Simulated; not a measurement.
# BNH₂+ (doublet): from Hartree-Fock to the top rungs, cc-pVDZ, part 2 of 2

Gaussian basis; cc-pVDZ, core rule «outside noble gas», up to 2 orbitals frozen. Earlier steps stand in the parts before.

### 10 CASSCF and NEVPT4(SD), 9 electrons in 10 orbitals

The input, in.yaml:

```yaml
crystal:
  periodic: [false, false, false]
  atoms:
    - {symbol: B, position_ang: [0.000000, 0.000000, 0.858848]}
    - {symbol: N, position_ang: [0.000000, 0.000000, -0.508608]}
    - {symbol: H, position_ang: [0.000000, -0.840950, -1.072031]}
    - {symbol: H, position_ang: [0.000000, 0.840950, -1.072031]}
basis:
  gaussian: {orbitals: cc-pVDZ}
total_charge: 1
magnetization: {spin_polarized: false, initial_magnetization: 1}
correlation: {method: fic_nevpt4_sd, electrons: outside_noble_gas, active_space: {window: {electrons: 9, orbitals: 10}, shells: [{species: B, l: s, shell: 2}, {species: B, l: p, shell: 2}, {species: H, l: s, shell: 1}, {species: "N", l: s, shell: 2}, {species: "N", l: p, shell: 2}]}}
```

Launch:

```
$ dft run in.yaml --threads 1 --pin off --events-out ev --progress --plain --max-ram 2393MiB
```

Log:

```text
Functional definition: HF
  name "HF"
  cite "Fock, Z. Phys. 61, 126 (1930) doi:10.1007/BF01340294"
  parent pbe
  exchange = exact_x
  correlation = 0
710 factors; integrals over basis functions are off by at most 2.2e-7 eV
mean field evaluation 1: about -2169.0968 eV, gradient 5.3e1 eV
mean field evaluation 2: about -2169.0961 eV, gradient 5.3e1 eV
mean field evaluation 4: about -2175.8276 eV, gradient 3.1e0 eV
mean field evaluation 8: about -2175.9109 eV, gradient 8.3e-4 eV
mean field evaluation 16: about -2172.9738 eV, gradient 4.2e-5 eV
mean field evaluation 32: about -2172.9738 eV, gradient 1.5e-2 eV
mean field -2175.91091843 eV, -79.9632513670 hartree, gradient 8.5e-7 eV, S^2 0.750000; 4 other end points of the search recorded, 0 dependent functions left out
reference -2175.91091843 eV, -79.9632513670 hartree; 7, 6 occupied and 31, 32 virtual orbitals, 710 factors
state -2179.33214296 eV, -80.0889790493 hartree
state -2179.33214296 eV, -80.0889790493 hartree; corrected -2182.13948367 eV, -80.1921469177 hartree
Total energy: -2182.13948367 eV, -80.1921469177 hartree
Checks for a lower state left out: starts, orbital_swaps
```

Wall time 8 s (1 thread of Arm Neoverse V1, shared host); peak memory 0.54 GiB.

From the report: 13,328 determinants; active occupations 1.98, 1.97, 1.97, 1.96, 1.00, 0.04, 0.02, 0.02, 0.02, 0.01.

### 11 CASSCF and NEVPT2, 9 electrons in 10 orbitals

The input, in.yaml:

```yaml
crystal:
  periodic: [false, false, false]
  atoms:
    - {symbol: B, position_ang: [0.000000, 0.000000, 0.858848]}
    - {symbol: N, position_ang: [0.000000, 0.000000, -0.508608]}
    - {symbol: H, position_ang: [0.000000, -0.840950, -1.072031]}
    - {symbol: H, position_ang: [0.000000, 0.840950, -1.072031]}
basis:
  gaussian: {orbitals: cc-pVDZ}
total_charge: 1
magnetization: {spin_polarized: false, initial_magnetization: 1}
correlation: {method: sc_nevpt2, electrons: outside_noble_gas, active_space: {window: {electrons: 9, orbitals: 10}, shells: [{species: B, l: s, shell: 2}, {species: B, l: p, shell: 2}, {species: H, l: s, shell: 1}, {species: "N", l: s, shell: 2}, {species: "N", l: p, shell: 2}]}}
```

Same command.

Log:

```text
Functional definition: HF
  name "HF"
  cite "Fock, Z. Phys. 61, 126 (1930) doi:10.1007/BF01340294"
  parent pbe
  exchange = exact_x
  correlation = 0
710 factors; integrals over basis functions are off by at most 2.2e-7 eV
mean field evaluation 1: about -2169.0968 eV, gradient 5.3e1 eV
mean field evaluation 2: about -2169.0961 eV, gradient 5.3e1 eV
mean field evaluation 4: about -2175.8276 eV, gradient 3.1e0 eV
mean field evaluation 8: about -2175.9109 eV, gradient 8.3e-4 eV
mean field evaluation 16: about -2172.9738 eV, gradient 4.2e-5 eV
mean field evaluation 32: about -2172.9738 eV, gradient 1.5e-2 eV
mean field -2175.91091843 eV, -79.9632513670 hartree, gradient 8.5e-7 eV, S^2 0.750000; 4 other end points of the search recorded, 0 dependent functions left out
reference -2175.91091843 eV, -79.9632513670 hartree; 7, 6 occupied and 31, 32 virtual orbitals, 710 factors
state -2179.33214296 eV, -80.0889790493 hartree
state -2179.33214296 eV, -80.0889790493 hartree; corrected -2181.64981970 eV, -80.1741520985 hartree
Total energy: -2181.64981970 eV, -80.1741520985 hartree
Checks for a lower state left out: starts, orbital_swaps
```

Wall time 6 s (1 thread of Arm Neoverse V1, shared host).

From the report: 13,328 determinants; active occupations 1.98, 1.97, 1.97, 1.96, 1.00, 0.04, 0.02, 0.02, 0.02, 0.01.

### 12 How many determinants matter

Natural occupations of the CASSCF valence state about the gap (report; correlated orbitals 1 to 10): 1.984, 1.974, 1.972, 1.955, 1.001, 0.044, 0.020, 0.020, 0.019, 0.010. The count of effectively unpaired electrons, Σ n²(2 − n)², is 1.03; a single determinant of this spin has 1.

### 13 All levels against the top one

The yardstick is UCCSDT(Q), where the cluster series has nearly closed. Rows without a time are mean-field rows or come out of runs for another level: lower rungs of the coupled-cluster runs, CASSCF and MRCISD of the multireference runs, or the Hartree-Fock search.

Differences are taken before rounding.

| method | energy from the lowest ROHF (kcal/mol) | from UCCSDT(Q) (kcal/mol) | time |
| --- | --- | --- | --- |
| ROHF | 0.00 | +145.79 |  |
| UHF | -1.14 | +144.65 |  |
| RMP2 | -129.65 | +16.15 |  |
| UMP2 | -129.82 | +15.97 |  |
| CISD | -133.13 | +12.66 | 1.1 s |
| RCCSD | -140.62 | +5.17 |  |
| UCCSD | -140.65 | +5.14 |  |
| RCCSD(T) | -144.98 | +0.81 | 1.1 s |
| UCCSD(T) | -144.96 | +0.83 | 1.1 s |
| BCCD(T) | -144.95 | +0.84 | 1.2 s |
| RCCSDT | -145.43 | +0.37 |  |
| UCCSDT | -145.43 | +0.37 |  |
| RCCSDT(Q) | -145.75 | +0.04 | 12 s |
| UCCSDT(Q) | -145.79 | 0 | 11 s |
| CASSCF valence | -78.90 | +66.90 |  |
| NEVPT2 valence | -132.34 | +13.45 | 6 s |
| NEVPT4(SD) valence | -143.63 | +2.16 | 8 s |
| MRCISD valence | -142.70 | +3.09 |  |
| MRCISD+Q valence | -144.90 | +0.90 | 9 s |

Among the levels timed on like hardware and quicker than the yardstick, those that no quicker one beats, quickest first: RCCSD(T) (1.1 s, +0.81 kcal/mol).

### 14 What came out

The summary covers parts 1 to 2.

| quantity | value |
| --- | --- |
| UCCSDT(Q) from the ROHF energy | -6.3221 eV |
| RMP2 from UCCSDT(Q) | +16.15 kcal/mol |
| UMP2 from UCCSDT(Q) | +15.97 kcal/mol |
| RCCSD from UCCSDT(Q) | +5.17 kcal/mol |
| RCCSD(T) from UCCSDT(Q) | +0.81 kcal/mol |
| UCCSD(T) from UCCSDT(Q) | +0.83 kcal/mol |
| RCCSDT(Q) from UCCSDT(Q) | +0.04 kcal/mol |
| NEVPT2 valence from UCCSDT(Q) | +13.45 kcal/mol |
| NEVPT4(SD) valence from UCCSDT(Q) | +2.16 kcal/mol |
| MRCISD+Q valence from UCCSDT(Q) | +0.90 kcal/mol |
| levels within 1 kcal/mol (43 meV) | RCCSD(T), UCCSD(T), BCCD(T), RCCSDT, UCCSDT, RCCSDT(Q), MRCISD+Q valence |
| T1 diagnostic | 0.024 |
| effectively unpaired electrons | 1.03 |

In words: RCCSD(T) lands +0.81 kcal/mol from the yardstick (0.6 % of the correlation energy). One determinant dominates. Of the multireference levels listed MRCISD+Q valence comes nearest in total energy (+0.90 kcal/mol), which doesn't show that its space is the better one. These misses are within one basis, not against nature; the frozen cores of restricted and unrestricted runs differ, which can shift their rows.

With open shells the CI space here admits some higher excitations, so it is larger than plain CISD.

RCCSD(T) reaches 0.81 kcal/mol from the reference in 1.1 s, where UCCSDT(Q) took 11 s.
